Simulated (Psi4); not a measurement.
C2H4Cl (SMILES [CH2-]CCl), charge -1, singlet, at the geometry of the source list (a gas-phase anion, which may not be bound at this level); PBE/def2-SV(P) (Psi4).

Here is a job for Psi4.
```
memory 2 GB

molecule mol {
-1 1
C    -0.524401    0.298022    0.000000
C     0.981426    0.138218    0.000000
Cl   -1.347954   -1.289584    0.000000
H    -0.869380    0.832035    0.885248
H    -0.869380    0.832035   -0.885248
H     1.314845   -0.405364    0.885398
H     1.314845   -0.405364   -0.885398
}

set {
  basis def2-sv(p)
  reference rks
  basis_guess sto-3g
}

energy('pbe')
print_variables()
```

The log (banner, timings and long lists left out):

```
  //>>>>>>>>>>>>>>>>>>>>>>>>>>>>>>>>>>>//
  //      Guess SCF, STO-3G Basis      //
  //<<<<<<<<<<<<<<<<<<<<<<<<<<<<<<<<<<<//

   => Loading Basis Set <=

    Name: STO-3G
    Role: ORBITAL
    Keyword: BASIS

         ---------------------------------------------------------
                           SCF Castup computation
         ---------------------------------------------------------
                                   SCF
               by Justin Turney, Rob Parrish, Andy Simmonett
                          and Daniel G. A. Smith
                              RKS Reference
         ---------------------------------------------------------

  ==> Geometry <==

    Molecular point group: cs
    Full point group: Cs

    Geometry (in Angstrom), charge = -1, multiplicity = 1:

       Center              X                  Y                   Z               Mass
    ------------   -----------------  -----------------  -----------------  -----------------
         C            0.122489546670     0.917074045881     0.000000000000    12.000000000000
         C            1.628316546670     0.757270045881     0.000000000000    12.000000000000
         CL          -0.701063453330    -0.670531954119     0.000000000000    34.968852682000
         H           -0.222489453330     1.451087045881     0.885248000000     1.007825032230
         H           -0.222489453330     1.451087045881    -0.885248000000     1.007825032230
         H            1.961735546670     0.213688045881     0.885398000000     1.007825032230
         H            1.961735546670     0.213688045881    -0.885398000000     1.007825032230

  Running in cs symmetry.

  Rotational constants: A =      1.05848  B =      0.19958  C =      0.17920 [cm^-1]
  Rotational constants: A =  31732.54986  B =   5983.19112  C =   5372.18740 [MHz]
  Nuclear repulsion =   95.176472004428746

  Charge       = -1
  Multiplicity = 1
  Electrons    = 34
  Nalpha       = 17
  Nbeta        = 17

  ==> Algorithm <==

  SCF Algorithm Type is DF.
  DIIS enabled.
  MOM disabled.
  Fractional occupation disabled.
  Guess Type is SAD.
  Energy threshold   = 1.00e-06
  Density threshold  = 1.00e-06
  Integral threshold = 1.00e-12

  ==> Primary Basis <==

  Basis Set: STO-3G
    Blend: STO-3G
    Number of shells: 15
    Number of basis functions: 23
    Number of Cartesian functions: 23
    Spherical Harmonics?: true
    Max angular momentum: 1

  ==> DFT Potential <==

   => LibXC <=

    Version 7.1.2
    S. Lehtola, C. Steigemann, M. J. T. Oliveira, and M. A. L. Marques,  SoftwareX 7, 1–5 (2018) (10.1016/j.softx.2017.11.002)

   => Composite Functional: PBE <=

    PBE GGA Exchange-Correlation Functional

    J.P. Perdew et. al., Phys. Rev. Lett., 77(18), 3865-3868, 1996

    Deriv               =              1
    GGA                 =           TRUE
    Meta                =          FALSE

    Exchange Hybrid     =          FALSE
    MP2 Hybrid          =          FALSE

   => Exchange Functionals <=

    1.0000     XC_GGA_X_PBE

   => Correlation Functionals <=

    1.0000     XC_GGA_C_PBE

   => LibXC Density Thresholds  <==

    XC_GGA_C_PBE:  1.00E-12
    XC_GGA_X_PBE:  1.00E-15

   => Molecular Quadrature <=

    Radial Scheme          =       TREUTLER
    Pruning Scheme         =           NONE
    Nuclear Scheme         =       TREUTLER

    Blocking Scheme        =         OCTREE
    BS radius alpha        =              1
    Pruning alpha          =              1
    Radial Points          =             75
    Spherical Points       =            302
    Total Points           =         148629
    Total Blocks           =           1208
    Max Points             =            256
    Max Functions          =             22
    Weights Tolerance      =       1.00E-15

   => Loading Basis Set <=

    Name: (STO-3G AUX)
    Role: JKFIT
    Keyword: DF_BASIS_SCF

  ==> Integral Setup <==

  SCF_SUBTYPE=INCORE selected. In-core MEM_DF algorithm will be used.
  Using in-core AOs.

[...]
  @DF-RKS Final Energy:  -532.34350292886484
    Total Energy =                       -532.3435029288648366
[...]
  Using in-core AOs.

  ==> MemDFJK: Density-Fitted J/K Matrices <==

    J tasked:                   Yes
    K tasked:                    No
    wK tasked:                   No
    Algorithm:                 Core
    Schwarz Cutoff:           1E-12
    Mask sparsity (%):       0.4115
    Fitting Condition:        1E-10

   => Auxiliary Basis Set <=

  Basis Set: (DEF2-SV(P) AUX)
    Blend: DEF2-UNIVERSAL-JKFIT
    Number of shells: 112
    Number of basis functions: 350
    Number of Cartesian functions: 413
    Spherical Harmonics?: true
    Max angular momentum: 4

  Minimum eigenvalue in the overlap matrix is 4.7448162663E-03.
  Reciprocal condition number of the overlap matrix is 1.0297791624E-03.
    Using symmetric orthogonalization.

  ==> Pre-Iterations <==

  SCF Guess: Orbitals guess was supplied from a previous computation.

   -------------------------
    Irrep   Nso     Nmo
   -------------------------
     A'        37      37
     A"        17      17
   -------------------------
    Total      54      54
   -------------------------

  ==> Iterations <==

                           Total Energy        Delta E     RMS |[F,P]|

   @DF-RKS iter   0:  -537.91182205583800   -5.37912e+02   2.50057e-02
   @DF-RKS iter   1:  -538.15377289772903   -2.41951e-01   9.63251e-03 ADIIS/DIIS
   @DF-RKS iter   2:  -538.07517947259123    7.85934e-02   1.33681e-02 ADIIS/DIIS
   @DF-RKS iter   3:  -538.22320695617486   -1.48027e-01   3.26816e-03 ADIIS/DIIS
   @DF-RKS iter   4:  -538.23228898969614   -9.08203e-03   1.21409e-03 ADIIS/DIIS
   @DF-RKS iter   5:  -538.23388190308776   -1.59291e-03   2.95345e-04 ADIIS/DIIS
   @DF-RKS iter   6:  -538.23395415591472   -7.22528e-05   6.64070e-05 DIIS
   @DF-RKS iter   7:  -538.23395868425530   -4.52834e-06   7.04115e-06 DIIS
   @DF-RKS iter   8:  -538.23395873267168   -4.84164e-08   1.10649e-06 DIIS
   @DF-RKS iter   9:  -538.23395873395282   -1.28114e-09   2.54306e-07 DIIS
  Energy and wave function converged.

  ==> Post-Iterations <==

   Electrons on quadrature grid:
      Ntotal   =   33.9999847541 ; deviation = -1.525e-05

    Orbital Energies [Eh]
    ---------------------

    Doubly Occupied:

[...]
    Virtual:

[...]
      37Ap     2.730068

    Final Occupation by Irrep:
             Ap   App
    DOCC [    13,    4 ]
    NA   [    13,    4 ]
    NB   [    13,    4 ]

  @DF-RKS Final Energy:  -538.23395873395282

   => Energetics <=

    Nuclear Repulsion Energy =             95.1764720044287458
    One-Electron Energy =                -937.1016897397724961
    Two-Electron Energy =                 344.2144571716738142
    DFT Exchange-Correlation Energy =     -40.5231981702829032
    Empirical Dispersion Energy =           0.0000000000000000
    VV10 Nonlocal Energy =                  0.0000000000000000
    Total Energy =                       -538.2339587339528180

Computation Completed

Properties will be evaluated at   0.000000,   0.000000,   0.000000 [a0]

Properties computed using the SCF density matrix

 Multipole Moments:

 ------------------------------------------------------------------------------------
     Multipole            Electronic (a.u.)      Nuclear  (a.u.)        Total (a.u.)
 ------------------------------------------------------------------------------------

 L = 1.  Multiply by 2.5417464519 to convert [e a0] to [Debye]
 Dipole X            :         -5.6408969            3.9027570           -1.7381400
 Dipole Y            :         -4.5329524            3.7351788           -0.7977735
 Dipole Z            :          0.0000000            0.0000000            0.0000000
 Magnitude           :                                                    1.9124783

 ------------------------------------------------------------------------------------

  Variable Map:
  ----------------------------------------------------------------------------
[...]
  Array Variable Map:
  ----------------------------------------------------------------------------
[...]
[...]
```
